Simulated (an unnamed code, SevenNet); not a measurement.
**Equilibrium lattice constant a of anti-La2O3-type Mg3Sb2: levels of theory against measurement**

Reference value: 4.562 Å (measured, 299 K, no zero-point or thermal correction; as tabulated in arXiv:1807.00599).

Q: What do SevenNet-0, LDA, PBE, PBE-D3(BJ), rVV10, r²SCAN, HSE06 give, and how far is each from the reference?

A: 
| level (code) | value (Å) | difference (%) |
|---|---|---|
| SevenNet-0 (SevenNet) | 4.629 | +1.47 |
| LDA (unnamed code) | 4.499 | -1.38 |
| PBE (unnamed code) | 4.595 | +0.72 |
| PBE-D3(BJ) (unnamed code) | 4.520 | -0.92 |
| rVV10 (unnamed code) | 4.604 | +0.92 |
| r²SCAN (unnamed code) | 4.567 | +0.11 |
| HSE06 (unnamed code) | 4.568 | +0.13 |

The reference is not for a static lattice or low temperature, so close values are not ranked against it. Off by more than 1.25 % (a bound picked here): SevenNet-0 (+1.47 %), LDA (-1.38 %).

The measured value isn't corrected to a static lattice, so vibrations enter the comparison. A static lattice is as a rule a little smaller than the measured one.  Cutoffs and k meshes differ between the levels. The unnamed code's density-functional and Hartree–Fock values are scalar-relativistic unless marked +SOC, with PAW data made under PBE.

Machine-learned potentials (SevenNet-0) are trained on DFT data, which may include these solids.

Differences are worked out from the printed values.

The unnamed code is a first-principles code.
